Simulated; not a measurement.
**CClF3: energies up the ladder**

Wanted for CClF3: energies up the ladder.

Method: the levels named in each step.

## (1) Starting point

Bond lengths: F1–C2 1.323 Å, C2–F3 1.322 Å, C2–F4 1.323 Å, C2–Cl5 1.775 Å. Angles: F1–C2–F3 108.2°, F1–C2–F4 108.2°, F1–C2–Cl5 110.7°, F3–C2–F4 108.2°, F3–C2–Cl5 110.7°, F4–C2–Cl5 110.7°.

Structure file:

```xyz
5

F    -0.8458   -0.6419   -1.0330
C    -0.3469   -0.0100    0.0163
F    -0.8493    1.2131    0.0395
F    -0.7455   -0.6418    1.1076
Cl    1.4254    0.0411   -0.0667
```

## (2) A rough first relaxation, PBE-D4/def2-SVP

input.yaml

```yaml
crystal:
  periodic: [false, false, false]
  atoms:
    - { symbol: F, position_ang: [-0.84581, -0.64186, -1.03301] }
    - { symbol: C, position_ang: [-0.34692, -0.00995, 0.0163] }
    - { symbol: F, position_ang: [-0.84931, 1.2131, 0.03951] }
    - { symbol: F, position_ang: [-0.74554, -0.64175, 1.10762] }
    - { symbol: Cl, position_ang: [1.42542, 0.04111, -0.0667] }
basis:
  gaussian: { orbitals: def2-SVP }
hamiltonian:
  xc: pbe
  dispersion: d4
relax:
  f_tol: 0.03
  max_steps: 200
```

Command:

```
$ dft run input.yaml --threads 4 --pin off --max-ram 10240MiB --backend cpu --events-out ev --progress --plain --runs-dir out
```

The runs that follow: Relaxation, PBE0-D4/def2-TZVPP; Frequencies, PBE0-D4/def2-TZVPP; Single point, PBE-D4/def2-TZVPP; Single point, r2SCAN-D4/def2-TZVPP; Single point, B3LYP-D4/def2-TZVPP; Single point, wB97M-V/def2-TZVPP; Single point, B2PLYP/def2-TZVPP; Single point, LDA/def2-TZVPP; Single point, PBE0-D4/def2-SVP; Single point, PBE-D4/def2-SVP; Single point, CCSD(T)/def2-TZVPP; Single point, MP2/def2-QZVPP.

**Question.** What will these runs give? Wanted: F1–C2 at PBE0-D4/def2-TZVPP; C2–F3 at PBE0-D4/def2-TZVPP; C2–F4 at PBE0-D4/def2-TZVPP; frequencies at PBE0-D4/def2-TZVPP; energy at CCSD(T)/CBS.

As calculated:

| quantity | value |
| --- | --- |
| F1–C2 at PBE0-D4/def2-TZVPP | 1.322 Å |
| C2–F3 at PBE0-D4/def2-TZVPP | 1.322 Å |
| C2–F4 at PBE0-D4/def2-TZVPP | 1.322 Å |
| frequencies at PBE0-D4/def2-TZVPP | 348 to 1240 cm⁻¹ |
| energy at CCSD(T)/CBS | -21692.861 eV |

**Reading.** Measured dipole moment of CClF3: 0.5 D (NIST CCCBDB Release 22 (SRD 101), experimental dipoles). This calculation gives 0.35 D (-29.5 %). That is PBE0-D4/def2-TZVPP. No mode is imaginary, so the geometry is a minimum. These totals serve in differences with atoms or fragments at the same level; alone they don't rank the methods.

**Sources of the measured values.**

NIST CCCBDB Release 22 (SRD 101), experimental dipoles reports, for the gas of CClF3: dipole moment 0.5 D.

Timing: 13 of the runs behind this (inputs of 5 atoms) needed 0.53 to 24 s of wall time each (median 2.2 s), on 4 threads of Intel Xeon at 2.7 GHz. Among them: PBE-D4/def2-SVP single point, 0.53 s; LDA/def2-TZVPP single point, 0.83 s; B3LYP-D4/def2-TZVPP single point, 1.3 s; wB97M-V/def2-TZVPP single point, 2.9 s; PBE0-D4/def2-TZVPP relaxation, 9.7 s; PBE0-D4/def2-TZVPP vibrational analysis, 24 s. The times give a sense of scale, and aren't a controlled comparison. The hosts were shared with other jobs. The program was a development build.
